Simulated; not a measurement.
Phonons with long mean free paths carry much of the heat in many crystals, whether their bulk conductivity is high or low, and thin layers cut exactly those.

GaAs serves as the reference. Boundaries 200 nm apart add a scattering rate |v|/L to each mode. Flux 2 GW/m² across the layer. Every κ is a mean over directions; in layered WTe2 heat flows less easily across the sheets than along them, so a film with its sheets parallel to the surface would show a larger temperature drop than the one found here.

Methods, by column: bulk κ: LDA, phonon Boltzmann equation with three-phonon and isotope scattering, 300 K, full solution, mean over directions; bulk κ by relaxation time, film κ, the median mean free path: LDA, phonon Boltzmann equation with three-phonon and isotope scattering, 300 K, relaxation-time approximation.

Runs started from generated or typed cells of the structure named: CuI; CdTe; PbTe; GaAs; CdS. No claim is made that these are known or stable phases: WTe2 (P6₃/mmc, hP6). Spin–orbit coupling is left out unless named. LDA has no dispersion term, so the spacing of layers, chains or molecules in WTe2 (P6₃/mmc, hP6) can be off by several percent.

| crystal | bulk κ (W/(m·K)) | bulk κ, relaxation time (W/(m·K)) | κ at 200 nm (W/(m·K)) | median mean free path (nm) | measured κ near 300 K (W/(m·K)) |
|---|---|---|---|---|---|
| CuI (zinc blende) | 15 | 14 | 7.3 | 200 | – |
| CdTe (zinc blende) | 10 | 9.9 | 4.7 | 250 | 7.50 |
| PbTe (rock salt) | 3.8 | 3.0 | 2.8 | 9.4 | – |
| WTe2 (P6₃/mmc, hP6) | 28 | 26 | 13 | 240 | – |
| GaAs (zinc blende), reference | 44 | 42 | 21 | 200 | – |
| CdS (wurtzite) | 21 | 19 | 11 | 150 | 16 |

Definitions used: share kept = film value/bulk value, both by relaxation time; drop = flux × thickness/κ; relative value = κ_film/κ_film,ref.

Question: From the table, find share kept, temperature drop and relative film κ for PbTe.

Answer: 
share kept: 100 × 2.8/3.0 = 93 %; temperature drop: 2 GW/m² × 200 nm/2.8 = 140 K; relative film κ: 2.8/21 = 0.133.

Question: Which order results for relative film κ (highest first)?

Answer: The same steps for every row:

```
crystal                        share kept (%)  temperature drop (K)  film κ (relative)
-----------------------------  --------------  --------------------  -----------------
CuI (zinc blende)                          52                    55               0.35
CdTe (zinc blende)                         47                    85               0.22
PbTe (rock salt)                           93                   140              0.133
WTe2 (P6₃/mmc, hP6)                        50                    31               0.62
GaAs (zinc blende), reference              50                    19               1.00
CdS (wurtzite)                             58                    36               0.52
```

By relative film κ (highest first): GaAs (1.00 ± 0.18), WTe2 (P6₃/mmc, hP6) (0.62 ± 0.11) ≈ CdS (0.52 ± 0.094), CuI (0.35 ± 0.063), CdTe (0.22 ± 0.040), PbTe (0.133 ± 0.024). The ± follows from allowances picked for this note (film κ 15 %, 10 % for the model), carried to first order and added in quadrature, each row's own inputs moving alone; ≈ joins neighbours closer than their two ± added in quadrature. 0 of the 5 others clearly beat the reference on this figure.

Bulk κ, computed minus measured: CdTe +33 %, CdS +31 %.

Four-phonon, defect and interface scattering are left out, and supercells and meshes follow a common rule, not a convergence test for each crystal. The rows are a sample and no shortlist: familiar crystals first, some related and some not, whatever their agreement with measurement; tables with many equal figures were not kept. As a rule kept out of such tables: 4f compounds, open-shell compounds run without a Hubbard term, cells found unstable in the tests at hand, cells close to a higher symmetry, and runs set to a pressure or over 12 % in volume from the crystal's fullest run. A dash marks a value that is not given here.

A measured value of the kinds listed is shown where the reference table holds a checked lead value of that kind for the structure, not marked there as doubtful, approximate or recalled, whatever its agreement with ours; values from the Materials Project, the COD, web pages and sources after 2024 are not used, and direct gaps only where our runs find the gap direct. Measured values: CdTe κ (lattice; room temperature; 300 K), CdS κ (lattice; room temperature; 300 K), as given in Toher et al. 2017, arXiv:1611.05714. Differences from them hold thermal and zero-point effects unless the basis says static lattice.
